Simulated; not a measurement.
# BF2 (doublet): one geometry, many settings

What do other methods and options give for BF2 (doublet) at this geometry, and how long do they take?

Program: an electronic-structure code, Gaussian basis. Level of theory: the settings change from run to run. These are calculated values, not measurements.

29 further runs of the same task are left out: 3 for a known fault of the program, 13 that didn't finish, 13 set aside as unsound or not needed.

**1. The system**

The geometry is a PBE0/def2-TZVP stationary point (not a proven minimum) of the parent state, kept for this charge and spin.

3 atoms, charge 0, spin multiplicity 2.

Atoms are counted from 1 here; the program's logs count them from 0.

Bond lengths: B1–F2 1.470 Å, B1–F3 1.470 Å. Angles: F2–B1–F3 82.4°.

**2. CCSD on UHF/cc-pVDZ**

Input file in.yaml:

```yaml
crystal:
  periodic: [false, false, false]
  atoms:
    - {symbol: B, position_ang: [0.000000, -0.860948, 0.000000]}
    - {symbol: F, position_ang: [0.000000, 0.244960, -0.967951]}
    - {symbol: F, position_ang: [0.000000, 0.244960, 0.967951]}
basis:
  gaussian: {orbitals: cc-pVDZ}
magnetization: {spin_polarized: true, initial_magnetization: 1}
hamiltonian: {pseudopotentials: {relativity: none}}
correlation: {method: ccsd, electrons: outside_noble_gas}
```

Command:

```
dft run in.yaml --threads 1 --pin off --events-out ev --progress --plain --max-ram 2393MiB
```

What it wrote:

```text
Functional definition: HF
  name "HF"
  cite "Fock, Z. Phys. 61, 126 (1930) doi:10.1007/BF01340294"
  parent pbe
  exchange = exact_x
  correlation = 0
391 factors; integrals over basis functions are off by at most 4.4e-4 eV
mean field evaluation 1: about -6078.7895 eV, gradient 2.6e1 eV
mean field evaluation 2: about -6078.9043 eV, gradient 2.6e1 eV
mean field evaluation 4: about -6082.2477 eV, gradient 2.4e0 eV
mean field evaluation 8: about -6082.3652 eV, gradient 4.4e-1 eV
mean field evaluation 16: about -6082.3701 eV, gradient 1.7e-5 eV
mean field evaluation 32: about -6078.3616 eV, gradient 4.7e-1 eV
mean field -6082.37005330 eV, -223.5229766803 hartree, gradient 1.9e-6 eV, S^2 0.752557; 0 other end points of the search recorded, 0 dependent functions left out
3 core orbitals not correlated: weight in the atoms' cores, before any rotation towards them, 1.000 or more for the frozen orbitals, at most 0.000 for the correlated occupied ones
reference -6082.37005330 eV, -223.5229766803 hartree; 9, 8 occupied and 30, 31 virtual orbitals, 391 factors
second order -12.00344632 eV of doubles, -0.00000000 eV of singles
cycle   1  -11.75676088 eV  change    2.5e-1 eV  update   1.0e-1
cycle   2  -12.06468661 eV  change   -3.1e-1 eV  update   3.3e-2
cycle   3  -12.16916746 eV  change   -1.0e-1 eV  update   2.2e-2
cycle   4  -12.16232257 eV  change    6.8e-3 eV  update   6.0e-3
cycle   5  -12.15751430 eV  change    4.8e-3 eV  update   2.7e-3
cycle   6  -12.15909307 eV  change   -1.6e-3 eV  update   1.0e-3
cycle   7  -12.15943285 eV  change   -3.4e-4 eV  update   5.0e-4
cycle   8  -12.15936431 eV  change    6.9e-5 eV  update   1.9e-4
cycle   9  -12.15941209 eV  change   -4.8e-5 eV  update   9.3e-5
cycle  10  -12.15940599 eV  change    6.1e-6 eV  update   2.6e-5
cycle  11  -12.15941074 eV  change   -4.8e-6 eV  update   1.1e-5
Total energy: -6094.52946404 eV, -223.9698267832 hartree
```

It took 0.81 s on 1 thread of Arm Neoverse V1, shared host.

From the report: ⟨S²⟩ of the determinant 0.753 (pure doublet: 0.75); correlation -12.1594 eV; T1 0.022; largest double amplitude 0.03.

**3. BCCD on ROHF/6-31G***

Input file in.yaml:

```yaml
crystal:
  periodic: [false, false, false]
  atoms:
    - {symbol: B, position_ang: [0.000000, -0.860948, 0.000000]}
    - {symbol: F, position_ang: [0.000000, 0.244960, -0.967951]}
    - {symbol: F, position_ang: [0.000000, 0.244960, 0.967951]}
basis:
  gaussian: {orbitals: "6-31G*", fitting: {mean_field: def2-universal-jkfit}}
magnetization: {spin_polarized: false, initial_magnetization: 1}
correlation: {method: bccd, electrons: outside_noble_gas}
output: {forces: true}
```

The command is unchanged.

What it wrote (excerpt; [...] marks lines left out):

```text
Functional definition: HF
  name "HF"
  cite "Fock, Z. Phys. 61, 126 (1930) doi:10.1007/BF01340294"
  parent pbe
[...]
229 factors; integrals over basis functions are off by at most 5.6e-2 eV
[...]
mean field -6082.03487863 eV, -223.5106592384 hartree, gradient 1.2e-6 eV, S^2 0.750000; 0 other end points of the search recorded, 0 dependent functions left out
[...]
3 core orbitals not correlated: weight in the atoms' cores, before any rotation towards them, 1.000 or more for the frozen orbitals, at most 0.000 for the correlated occupied ones
reference -6082.03487863 eV, -223.5106592384 hartree; 9, 8 occupied and 33, 34 virtual orbitals, 229 factors
second order -11.11766760 eV of doubles, -0.01513151 eV of singles
cycle   1  -10.82038079 eV  change    3.1e-1 eV  update   1.1e-1
[...]
cycle  13  -11.19786891 eV  change    3.3e-6 eV  update   1.3e-6
[...]
Total energy: -6093.23274754 eV, -223.9221733308 hartree
Atom 0 at     0.000000    -0.860948     0.000000 Å, force     0.000000    10.020260    -0.000000 eV/Å
Atom 1 at     0.000000     0.244960    -0.967951 Å, force    -0.000000    -5.010130    -2.396303 eV/Å
Atom 2 at     0.000000     0.244960     0.967951 Å, force    -0.000000    -5.010130     2.396303 eV/Å
Dipole moment:    -0.000000    -0.523533    -0.000000 e Å
```

It took 3.9 s on 1 thread of Arm Neoverse V1, shared host.

From the report: correlation -11.1979 eV; largest double amplitude 0.03.

**4. HF/6-31G***

Input file in.yaml:

```yaml
crystal:
  periodic: [false, false, false]
  atoms:
    - {symbol: B, position_ang: [0.000000, -0.860948, 0.000000]}
    - {symbol: F, position_ang: [0.000000, 0.244960, -0.967951]}
    - {symbol: F, position_ang: [0.000000, 0.244960, 0.967951]}
basis:
  gaussian: {orbitals: "6-31G*"}
magnetization: {spin_polarized: false, initial_magnetization: 1}
hamiltonian: {xc: hf}
output: {orbitals: {seedname: orbitals}}
```

Same command.

What it wrote:

```text
Functional definition: HF
  name "HF"
  cite "Fock, Z. Phys. 61, 126 (1930) doi:10.1007/BF01340294"
  parent pbe
  exchange = exact_x
  correlation = 0
393 factors; integrals over basis functions are off by at most 7.7e-4 eV
mean field evaluation 1: about -6078.6312 eV, gradient 3.6e1 eV
mean field evaluation 2: about -6078.6531 eV, gradient 3.6e1 eV
mean field evaluation 4: about -6081.9787 eV, gradient 2.5e0 eV
mean field evaluation 8: about -6082.0381 eV, gradient 1.1e-1 eV
mean field evaluation 16: about -6001.0032 eV, gradient 2.1e2 eV
mean field -6082.03816077 eV, -223.5107798549 hartree, gradient 2.0e-5 eV, S^2 0.750000; 0 other end points of the search recorded, 0 dependent functions left out
reference -6082.03816077 eV, -223.5107798549 hartree; 12, 11 occupied and 33, 34 virtual orbitals, 393 factors
Total energy: -6082.03816077 eV, -223.5107798549 hartree
```

It took 0.21 s on 1 thread of Arm Neoverse V1, shared host.

**5. FCI/STO-3G**

Changes to in.yaml since step 4:

```diff
@@ -7,5 +7,5 @@
 basis:
-  gaussian: {orbitals: "6-31G*"}
+  gaussian: {orbitals: STO-3G}
 magnetization: {spin_polarized: false, initial_magnetization: 1}
-hamiltonian: {xc: hf}
-output: {orbitals: {seedname: orbitals}}
+hamiltonian: {pseudopotentials: {relativity: scalar}}
+correlation: {method: fci, electrons: valence}
```

Launched as before.

What it wrote:

```text
Functional definition: HF
  name "HF"
  cite "Fock, Z. Phys. 61, 126 (1930) doi:10.1007/BF01340294"
  parent pbe
  exchange = exact_x
  correlation = 0
250 factors; integrals over basis functions are off by at most 4.4e-8 eV
mean field evaluation 1: about -5996.0886 eV, gradient 2.8e1 eV
mean field evaluation 2: about -5996.1795 eV, gradient 2.8e1 eV
mean field evaluation 4: about -6000.1871 eV, gradient 3.3e0 eV
mean field evaluation 8: about -6000.3344 eV, gradient 2.6e-3 eV
mean field evaluation 16: about -5997.0410 eV, gradient 3.2e-4 eV
mean field -6000.33443058 eV, -220.5082231509 hartree, gradient 6.7e-6 eV, S^2 0.750000; 2 other end points of the search recorded, 0 dependent functions left out
mean field evaluation 32: about -6000.3566 eV, gradient 6.6e-1 eV
3 core orbitals not correlated: weight in the atoms' cores, before any rotation towards them, 1.000 or more for the frozen orbitals, at most 0.000 for the correlated occupied ones
reference -6000.33443058 eV, -220.5082231509 hartree; 9, 8 occupied and 3, 4 virtual orbitals, 250 factors
state -6003.33970275 eV, -220.6186648662 hartree
Total energy: -6003.33970275 eV, -220.6186648662 hartree
Relativity: scalar
```

It took 0.72 s on 1 thread of Arm Neoverse V1, shared host.

From the report: 27,199 determinants, symmetry A1.

**6. CCSDT(Q)/B on UHF/STO-3G**

Input file in.yaml:

```yaml
crystal:
  periodic: [false, false, false]
  atoms:
    - {symbol: B, position_ang: [0.000000, -0.860948, 0.000000]}
    - {symbol: F, position_ang: [0.000000, 0.244960, -0.967951]}
    - {symbol: F, position_ang: [0.000000, 0.244960, 0.967951]}
basis:
  gaussian: {orbitals: STO-3G, fitting: {mean_field: def2-universal-jkfit}}
magnetization: {spin_polarized: true, initial_magnetization: 1}
correlation: {method: ccsdt_q_b, electrons: outside_noble_gas}
```

The command is unchanged.

What it wrote (excerpt; [...] marks lines left out):

```text
Functional definition: HF
  name "HF"
  cite "Fock, Z. Phys. 61, 126 (1930) doi:10.1007/BF01340294"
  parent pbe
[...]
229 factors; integrals over basis functions are off by at most 5.8e-3 eV
[...]
mean field -5996.66645046 eV, -220.3734273677 hartree, gradient 2.3e-6 eV, S^2 0.755831; 2 other end points of the search recorded, 0 dependent functions left out
determinant -5996.66645046 eV, -220.3734273677 hartree, with singles and doubles -5999.29781668 eV, -220.4701282929 hartree
determinant -5993.57956313 eV, -220.2599863507 hartree, with singles and doubles -5996.55710097 eV, -220.3694088481 hartree
3 core orbitals not correlated: weight in the atoms' cores, before any rotation towards them, 1.000 or more for the frozen orbitals, at most 0.000 for the correlated occupied ones
reference -5996.66645046 eV, -220.3734273677 hartree; 9, 8 occupied and 3, 4 virtual orbitals, 229 factors
second order -2.14434480 eV of doubles, -0.00000000 eV of singles
cycle   1  -2.25520665 eV  change   -1.1e-1 eV  update   1.3e-1
[...]
cycle  18  -2.96863717 eV  change   -9.7e-7 eV  update   1.1e-6
perturbative correction -0.00043563 eV, -0.0000160092 hartree
Total energy: -5999.63552326 eV, -220.4825387807 hartree
```

Run time: 4.1 s. Hardware: 1 thread of Arm Neoverse V1, shared host.

From the report: ⟨S²⟩ of the determinant 0.756 (pure doublet: 0.75); correlation -2.9691 eV; T1 0.027; largest double amplitude 0.07.

**7. NEVPT2(1,5)/cc-pVDZ**

Input file in.yaml:

```yaml
crystal:
  periodic: [false, false, false]
  atoms:
    - {symbol: B, position_ang: [0.000000, -0.860948, 0.000000]}
    - {symbol: F, position_ang: [0.000000, 0.244960, -0.967951]}
    - {symbol: F, position_ang: [0.000000, 0.244960, 0.967951]}
basis:
  gaussian: {orbitals: cc-pVDZ}
magnetization: {spin_polarized: false, initial_magnetization: 1}
correlation: {method: sc_nevpt2, electrons: valence, active_space: {window: {electrons: 1, orbitals: 5}, states: [{multiplicity: 2, weights: [1, 1, 1, 0.5]}], root: 2}}
scf: {lower_state_search: off}
```

The command is unchanged.

What it wrote (excerpt; [...] marks lines left out):

```text
Functional definition: HF
  name "HF"
  cite "Fock, Z. Phys. 61, 126 (1930) doi:10.1007/BF01340294"
  parent pbe
[...]
735 factors; integrals over basis functions are off by at most 1.5e-7 eV
[...]
mean field -6082.34583317 eV, -223.5220866070 hartree, gradient 9.3e-6 eV, S^2 0.750000; 0 other end points of the search recorded, 0 dependent functions left out
reference -6082.34583317 eV, -223.5220866070 hartree; 12, 11 occupied and 30, 31 virtual orbitals, 735 factors
state -6082.22564390 eV, -223.5176697328 hartree
state -6076.61459175 eV, -223.3114673694 hartree
state -6072.87102700 eV, -223.1738939023 hartree
state -6068.74204767 eV, -223.0221567106 hartree
state -6082.22564390 eV, -223.5176697328 hartree; corrected -6094.46594457 eV, -223.9674924857 hartree
state -6076.61459175 eV, -223.3114673694 hartree; corrected -6088.98508983 eV, -223.7660747891 hartree
state -6072.87102700 eV, -223.1738939023 hartree; corrected -6085.42662712 eV, -223.6353036965 hartree
state -6068.74204767 eV, -223.0221567106 hartree; corrected -6081.67137145 eV, -223.4973005958 hartree
WARN: 1 active orbitals are nearly empty or full. The corrections depend on them more than the energy does, and are more stable in an active space without them
Total energy: -6085.42662712 eV, -223.6353036965 hartree
Checks for a lower state left out: stability, starts, cluster_reference, orbital_swaps, neighbouring_geometries, increment
```

Run time: 0.9 s. Hardware: 1 thread of Arm Neoverse V1, shared host.

The report marks this result as in doubt.

**8. CISD/cc-pVDZ**

Input file in.yaml:

```yaml
crystal:
  periodic: [false, false, false]
  atoms:
    - {symbol: B, position_ang: [0.000000, -0.860948, 0.000000]}
    - {symbol: F, position_ang: [0.000000, 0.244960, -0.967951]}
    - {symbol: F, position_ang: [0.000000, 0.244960, 0.967951]}
basis:
  gaussian: {orbitals: cc-pVDZ}
magnetization: {spin_polarized: false, initial_magnetization: 1}
correlation: {active_space: {ras: {orbitals: [11, 1, 30], electrons: 23, max_holes: 2, max_particles: 2}, fixed_orbitals: true}}
```

Same command.

What it wrote:

```text
Functional definition: HF
  name "HF"
  cite "Fock, Z. Phys. 61, 126 (1930) doi:10.1007/BF01340294"
  parent pbe
  exchange = exact_x
  correlation = 0
391 factors; integrals over basis functions are off by at most 4.4e-4 eV
mean field evaluation 1: about -6078.8084 eV, gradient 3.6e1 eV
mean field evaluation 2: about -6078.9204 eV, gradient 3.6e1 eV
mean field evaluation 4: about -6082.2650 eV, gradient 2.4e0 eV
mean field evaluation 8: about -6082.3456 eV, gradient 1.3e-1 eV
mean field evaluation 16: about -6082.3457 eV, gradient 8.6e-7 eV
mean field -6082.34567376 eV, -223.5220807487 hartree, gradient 8.6e-7 eV, S^2 0.750000; 0 other end points of the search recorded, 0 dependent functions left out
reference -6082.34567376 eV, -223.5220807487 hartree; 12, 11 occupied and 30, 31 virtual orbitals, 391 factors
state -6093.69096451 eV, -223.9390124935 hartree
Total energy: -6093.69096451 eV, -223.9390124935 hartree
```

It took 17 s on 1 thread of Arm Neoverse V1, shared host.

From the report: 72,928 determinants.

**9. CCSDT on UHF/6-31G**

Input file in.yaml:

```yaml
crystal:
  periodic: [false, false, false]
  atoms:
    - {symbol: B, position_ang: [0.000000, -0.860948, 0.000000]}
    - {symbol: F, position_ang: [0.000000, 0.244960, -0.967951]}
    - {symbol: F, position_ang: [0.000000, 0.244960, 0.967951]}
basis:
  gaussian: {orbitals: 6-31G}
magnetization: {spin_polarized: true, initial_magnetization: 1}
correlation: {method: ccsdt, electrons: all}
```

The command is unchanged.

What it wrote (excerpt; [...] marks lines left out):

```text
Functional definition: HF
  name "HF"
  cite "Fock, Z. Phys. 61, 126 (1930) doi:10.1007/BF01340294"
  parent pbe
[...]
529 factors; integrals over basis functions are off by at most 7.1e-8 eV
[...]
mean field -6080.67221686 eV, -223.4605823421 hartree, gradient 3.3e-6 eV, S^2 0.752862; 0 other end points of the search recorded, 0 dependent functions left out
reference -6080.67221686 eV, -223.4605823421 hartree; 12, 11 occupied and 15, 16 virtual orbitals, 529 factors
second order -8.04075432 eV of doubles, -0.00000000 eV of singles
cycle   1  -7.67444968 eV  change    3.7e-1 eV  update   1.2e-1
[...]
cycle  16  -8.26638559 eV  change    1.8e-6 eV  update   2.3e-6
Total energy: -6088.93860245 eV, -223.7643664092 hartree
```

Run time: 8.5 s. Hardware: 1 thread of Arm Neoverse V1, shared host.

From the report: ⟨S²⟩ of the determinant 0.753 (pure doublet: 0.75); correlation -8.2664 eV; T1 0.018; largest double amplitude 0.04.

**10. CCSD on ROHF/cc-pVDZ**

Input file in.yaml:

```yaml
crystal:
  periodic: [false, false, false]
  atoms:
    - {symbol: B, position_ang: [0.000000, -0.860948, 0.000000]}
    - {symbol: F, position_ang: [0.000000, 0.244960, -0.967951]}
    - {symbol: F, position_ang: [0.000000, 0.244960, 0.967951]}
basis:
  gaussian: {orbitals: cc-pVDZ, point_charges: [{charge: -1.00, position_ang: [2.646, -0.712, 0.798]}]}
magnetization: {spin_polarized: false, initial_magnetization: 1}
correlation: {method: ccsd, electrons: all}
scf: {lower_state_search: full}
output: {forces: true}
```

Launched as before.

What it wrote (excerpt; [...] marks lines left out):

```text
Functional definition: HF
  name "HF"
  cite "Fock, Z. Phys. 61, 126 (1930) doi:10.1007/BF01340294"
  parent pbe
[...]
391 factors; integrals over basis functions are off by at most 4.4e-4 eV
[...]
mean field -6083.02843071 eV, -223.5471716037 hartree, gradient 1.0e-6 eV, S^2 0.750000; 8 other end points of the search recorded, 0 dependent functions left out
[...]
reference -6083.02843071 eV, -223.5471716037 hartree; 12, 11 occupied and 30, 31 virtual orbitals, 391 factors
second order -12.07311338 eV of doubles, -0.01465312 eV of singles
cycle   1  -11.85858922 eV  change    2.3e-1 eV  update   9.9e-2
[...]
cycle  15  -12.24715196 eV  change   -3.8e-7 eV  update   1.6e-6
[...]
Total energy: -6095.27558266 eV, -223.9972461367 hartree
Atom 0 at     0.000000    -0.860948     0.000000 Å, force     1.362310     9.204035     0.765254 eV/Å
Atom 1 at     0.000000     0.244960    -0.967951 Å, force    -0.194226    -4.290974    -3.106843 eV/Å
Atom 2 at     0.000000     0.244960     0.967951 Å, force    -0.528776    -4.574891     2.656780 eV/Å
Dipole moment:     0.185466    -0.549498     0.055007 e Å
```

It took 6.5 s on 1 thread of Arm Neoverse V1, shared host.

From the report: correlation -12.2472 eV; T1 0.019; largest double amplitude 0.02.

**11. All runs side by side**

 † marks a result that the program doubts.

| level | correlated | functions | energy (eV) | time |
| --- | --- | --- | --- | --- |
| CCSD on UHF/cc-pVDZ | outside noble gas | 42 | -6094.5295 | 0.81 s |
| BCCD on ROHF/6-31G* | outside noble gas | 45 | -6093.2327 | 3.9 s |
| HF/6-31G* |  | 45 | -6082.0382 | 0.21 s |
| FCI/STO-3G (relativity set) | valence | 15 | -6003.3397 | 0.72 s |
| CCSDT(Q)/B on UHF/STO-3G | outside noble gas | 15 | -5999.6355 | 4.1 s |
| NEVPT2(1,5)/cc-pVDZ (excited root 2 of an average) † | valence | 42 | -6085.4266 | 0.9 s |
| CISD/cc-pVDZ | all | 42 | -6093.6910 | 17 s |
| CCSDT on UHF/6-31G | all | 27 | -6088.9386 | 8.5 s |
| CCSD on ROHF/cc-pVDZ (beside a point charge) | all | 42 | -6095.2756 | 6.5 s |

**12. Summary of results**

| quantity | value |
| --- | --- |
| runs | 9 |
| quickest | HF/6-31G*, 0.21 s |
| slowest | CISD/cc-pVDZ, 17 s |

**Reading.** Total energies in different bases, with other cores or another treatment of relativity can't be set against each other. CISD/cc-pVDZ took 79 times as long as HF/6-31G*; the jobs differ in more than the method.
